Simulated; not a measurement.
**CH₂N (quartet): inputs that go wrong at angle C2–N1–H3 = 71.3°**

5 inputs are run for CH₂N (quartet) as typed; the log has to tell whether the result can be used and what must change.

Program: an electronic-structure code, Gaussian basis. Level of theory: the settings change from run to run. These are calculated values, not measurements.

## (1) The system

The geometry derives from a PBE0/def2-TZVP stationary point (not a proven minimum). One angle is set to the value named; bond lengths are kept.

4 atoms, charge 0, spin multiplicity 4.

Atoms are counted from 1 here; the program's logs count them from 0.

Bond lengths: N1–C2 1.434 Å, N1–H3 1.028 Å, C2–H4 1.090 Å. Angles: C2–N1–H3 71.3°, N1–C2–H4 121.0°.

As a file:

```xyz
4
CH2N
N     0.02425   -0.34943    0.60523
C     0.05516    0.33093   -0.65648
H    -0.20764    0.64033    0.75870
H    -0.78658    0.27211   -1.34643
```

## (2) Try 1

The input, in.yaml:

```yaml
crystal:
  periodic: [false, false, false]
  atoms:
    - {symbol: N, position_ang: [0.024246, -0.349435, 0.605225]}
    - {symbol: C, position_ang: [0.055161, 0.330934, -0.656481]}
    - {symbol: H, position_ang: [-0.207645, 0.640334, 0.758695]}
    - {symbol: H, position_ang: [-0.786585, 0.272109, -1.346431]}
basis:
  gaussian: {orbitals: def2-TZVP}
magnetization: {spin_polarized: false, initial_magnetization: 3}
correlation: {active_space: {ras: {orbitals: [4, 3, 65], electrons: 11, max_holes: 2, max_particles: 2}, fixed_orbitals: true}}
scf: {lower_state_search: full}
output: {forces: true}
```

On the command line:

```bash
dft run in.yaml --threads 1 --pin off --events-out ev --progress --plain --max-ram 2393MiB
```

Log:

```text
Functional definition: HF
  name "HF"
  cite "Fock, Z. Phys. 61, 126 (1930) doi:10.1007/BF01340294"
  parent pbe
  exchange = exact_x
  correlation = 0
499 factors; integrals over basis functions are off by at most 1.0e-3 eV
mean field evaluation 1: about -2536.9178 eV, gradient 1.4e1 eV
mean field evaluation 2: about -2536.9205 eV, gradient 1.4e1 eV
mean field evaluation 4: about -2538.5114 eV, gradient 2.7e0 eV
mean field evaluation 8: about -2538.5838 eV, gradient 2.6e-1 eV
mean field evaluation 16: about -2475.4515 eV, gradient 8.3e1 eV
mean field evaluation 32: about -2471.7638 eV, gradient 9.1e1 eV
mean field evaluation 64: about -2530.5187 eV, gradient 2.4e1 eV
mean field evaluation 96: about -2536.1739 eV, gradient 1.9e1 eV
mean field -2538.58639592 eV, -93.2913293344 hartree, gradient 1.4e-6 eV, S^2 3.750000; 5 other end points of the search recorded, 0 dependent functions left out
reference -2538.58639592 eV, -93.2913293344 hartree; 9, 6 occupied and 65, 68 virtual orbitals, 499 factors
Error: with vectors over 900216 determinants and the model space of their search the run needs 2.80 GiB of the host's memory, and 2.33 GiB are given
refused for memory
```

Wall time 1.4 s (1 thread of Arm Neoverse V1, shared host).

What is wrong: The program refused it for memory. The method needs more than --max-ram allows. Cure: a smaller space or basis, or more memory.

## (3) Try 2

The input, in.yaml:

```yaml
crystal:
  periodic: [false, false, false]
  atoms:
    - {symbol: N, position_ang: [0.024246, -0.349435, 0.605225]}
    - {symbol: C, position_ang: [0.055161, 0.330934, -0.656481]}
    - {symbol: H, position_ang: [-0.207645, 0.640334, 0.758695]}
    - {symbol: H, position_ang: [-0.786585, 0.272109, -1.346431]}
basis:
  gaussian: {orbitals: def2-SVP}
magnetization: {spin_polarized: false, initial_magnetization: 3}
hamiltonian: {xc: pbe}
correlation: {method: fic_mrcisd_q, electrons: outside_noble_gas, active_space: {window: {electrons: 5, orbitals: 5}}}
```

The command is unchanged.

Log:

```text
Error: invalid value for `correlation.active_space`: it starts from restricted Hartree–Fock orbitals; set hamiltonian.xc: hf without magnetization.spin_polarized
```

Run time: 0.03 s. Hardware: 1 thread of Arm Neoverse V1, shared host.

**Diagnosis.** The run was refused. An active space is asked on a functional's orbitals. To mend it, start from Hartree-Fock.

## (4) Try 3

The input, in.yaml:

```yaml
crystal:
  periodic: [false, false, false]
  atoms:
    - {symbol: N, position_ang: [0.024246, -0.349435, 0.605225]}
    - {symbol: C, position_ang: [0.055161, 0.330934, -0.656481]}
    - {symbol: H, position_ang: [-0.207645, 0.640334, 0.758695]}
    - {symbol: H, position_ang: [-0.786585, 0.272109, -1.346431]}
basis:
  gaussian: {orbitals: cc-pVDZ}
correlation: {method: fic_mrcisd_q, electrons: valence, active_space: {window: {electrons: 5, orbitals: 5}}}
magnetization: {spin_polarized: true, initial_magnetization: 3}
```

Launched as before.

Log:

```text
Error: invalid value for `correlation.active_space`: it starts from restricted Hartree–Fock orbitals; set hamiltonian.xc: hf without magnetization.spin_polarized
```

Wall time 0.03 s (1 thread of Arm Neoverse V1, shared host).

**Diagnosis.** The run was refused. An active space is asked on unrestricted orbitals. Fix: drop spin_polarized: true.

## (5) Try 4

The input, in.yaml:

```yaml
crystal:
  periodic: [false, false, false]
  atoms:
    - {symbol: N, position_ang: [0.024246, -0.349435, 0.605225]}
    - {symbol: C, position_ang: [0.055161, 0.330934, -0.656481]}
    - {symbol: H, position_ang: [-0.207645, 0.640334, 0.758695]}
    - {symbol: H, position_ang: [-0.786585, 0.272109, -1.346431]}
basis:
  gaussian: {orbitals: 6-31G}
magnetization: {spin_polarized: false, initial_magnetization: 4}
correlation: {method: ccsd, electrons: outside_noble_gas}
scf: {lower_state_search: off}
```

Same command.

Log:

```text
Error: a molecule whose nuclei and cores have a total charge of 15 cannot have a net charge of 0 together with 4 unpaired electrons
```

It took 0.03 s on 1 thread of Arm Neoverse V1, shared host.

Diagnosis: The run was refused. The number of unpaired electrons doesn't fit the electron count. To mend it, make charge and initial_magnetization agree.

## (6) Try 5

The input, in.yaml:

```yaml
crystal:
  periodic: [false, false, false]
  atoms:
    - {symbol: N, position_ang: [0.024246, -0.349435, 0.605225]}
    - {symbol: C, position_ang: [0.055161, 0.330934, -0.656481]}
    - {symbol: H, position_ang: [-0.207645, 0.640334, 0.758695]}
    - {symbol: H, position_ang: [-0.786585, 0.272109, -1.346431]}
basis:
  gaussian: {orbitals: cc-pVDZ}
magnetization: {spin_polarized: false, initial_magnetization: 3}
correlation: {active_space: {ras: {orbitals: [4, 3, 29], electrons: 31, max_holes: 2, max_particles: 2}, fixed_orbitals: true}}
scf: {lower_state_search: full}
```

Same command.

Log:

```text
Functional definition: HF
  name "HF"
  cite "Fock, Z. Phys. 61, 126 (1930) doi:10.1007/BF01340294"
  parent pbe
  exchange = exact_x
  correlation = 0
355 factors; integrals over basis functions are off by at most 1.3e-3 eV
mean field evaluation 1: about -2536.3892 eV, gradient 1.3e1 eV
mean field evaluation 2: about -2536.3905 eV, gradient 1.3e1 eV
mean field evaluation 4: about -2537.8262 eV, gradient 1.9e0 eV
mean field evaluation 8: about -2537.8741 eV, gradient 2.0e-1 eV
mean field evaluation 16: about -2456.2187 eV, gradient 6.6e1 eV
mean field evaluation 32: about -2469.0259 eV, gradient 8.5e1 eV
mean field evaluation 64: about -2537.8678 eV, gradient 7.5e-1 eV
mean field -2537.87561268 eV, -93.2652085322 hartree, gradient 4.5e-6 eV, S^2 3.750000; 5 other end points of the search recorded, 0 dependent functions left out
reference -2537.87561268 eV, -93.2652085322 hartree; 9, 6 occupied and 29, 32 virtual orbitals, 355 factors
Error: 31 electrons in 36 orbitals form no window around the highest filled level of the reference
```

Run time: 0.33 s. Hardware: 1 thread of Arm Neoverse V1, shared host.

What is wrong: The run stopped with an error. The electron count of the restricted space is wrong. To mend it, count the correlated electrons again.

## (7) How the runs ended

| try | level | ended | cause | time |
| --- | --- | --- | --- | --- |
| 1 | CISD/def2-TZVP | out of memory | the method needs more than --max-ram allows | 1.4 s |
| 2 | MRCISD+Q(5,5)/def2-SVP | refused | an active space is asked on a functional's orbitals | 0.03 s |
| 3 | MRCISD+Q(5,5)/cc-pVDZ | refused | an active space is asked on unrestricted orbitals | 0.03 s |
| 4 | CCSD on ROHF/6-31G | refused | the number of unpaired electrons doesn't fit the electron count | 0.03 s |
| 5 | CISD/cc-pVDZ | stopped by an error | the electron count of the restricted space is wrong | 0.33 s |

1 out of memory, 3 refused, 1 stopped by an error.
